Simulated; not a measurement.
GaSb:
```
GaSb
1.0
    0.00000     3.10690     3.10690
    3.10690     0.00000     3.10690
    3.10690     3.10690     0.00000
Sb Ga
1 1
Cartesian
  4.66035   4.66035   4.66035
  0.00000   0.00000   0.00000
```

Relaxed with PBE. Special points in fractions of this cell's reciprocal vectors: Γ (0.000, 0.000, 0.000); X (0.500, 0.000, 0.500); U (0.625, 0.250, 0.625); K (0.375, 0.375, 0.750); L (0.500, 0.500, 0.500); W (0.500, 0.250, 0.750).

Problem. List the band energies nearest the Fermi level at these points for DFT-PBE with spin–orbit coupling with PAW potentials.

Solution. In eV from the Fermi level; about four levels below and three above (degenerate sets whole), none deeper than 8.9 eV; points with the same levels are listed once.

```tsv
k	below	above
Γ	-0.70 -0.70 -0.51 -0.51	0.00 0.00 0.00 0.00
X	-2.77 -2.77 -2.52 -2.52	0.74 0.74 1.12 1.12
U	-3.72 -3.52 -2.29 -2.26	1.21 1.24 3.51
L	-1.52 -1.52 -1.11 -1.11	0.10 0.10 3.48 3.48
W	-3.56 -3.23 -3.13 -3.11	3.07 3.46 4.04
```

Space group F-43m (zinc blende). The PBE relaxation kept the symmetry of its start; phonons on a q-mesh show no instability. The measured gap is 0.84 eV (E0, Γ; static lattice; as given in arXiv:2302.06325), which this level misses. The Fermi level of a semimetal is unsure by some 0.05 eV on such meshes.

Potentials: the later of the program's two PAW sets.
